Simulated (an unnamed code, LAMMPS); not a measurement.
# Rock-salt NaI, dielectric constant ε0 (ions relaxed)

Reference value: 7.28 (measured, temperature not stated, no zero-point or thermal correction, our sources range from 6.62 to 7.28; as tabulated in Baldacchini et al. (2007), arXiv:0709.1951).

Question: What do ionic model catlow1977, ionic model joung2008, LDA, PBE, PBEsol, r²SCAN give, and how far is each from the reference?

Answer: 
| level (code) | value | cell (Å³/atom) | difference (%) |
|---|---|---|---|
| ionic model catlow1977 (shell model, LAMMPS) | 7.02 | 32.15 | -3.6 |
| ionic model joung2008 (rigid ions, set for SPC/E water, LAMMPS) | 2.75 | 33.26 | -62 |
| LDA (unnamed code) | 6.90 | 30.66 | -5.2 |
| PBE (unnamed code) | 8.33 | 34.80 | +14.4 |
| PBEsol (unnamed code) | 7.35 | 32.82 | +1.0 |
| r²SCAN (unnamed code) | 6.97 | 33.71 | -4.3 |

Leaving aside ionic model catlow1977 (shell models are often fitted to dielectric constants) and ionic model joung2008 (rigid ions set for water, which lack electronic screening): Any of these levels can be the nearest once the reference is moved by up to 9.1 % (a margin picked here for doubts on the reference and the settings, and for temperature and zero-point motion) and values within 1.7 % count as equal.

The reference isn't brought to a static lattice, while the calculations are for one, so the differences are not the levels' errors alone.  Rigid ions have no electronic screening (ε∞ = 1). Each level is taken at its own relaxed cell. Cutoffs differ between the levels. The unnamed code's density-functional and Hartree–Fock values are scalar-relativistic unless marked +SOC, with PAW data made under PBE.

Empirical potentials (ionic model catlow1977, ionic model joung2008) are fitted to chosen data: where that held the value shown, agreement is built in, and what lay outside the fit can be far off.

Differences are worked out from the printed values.

The unnamed code is a first-principles code.
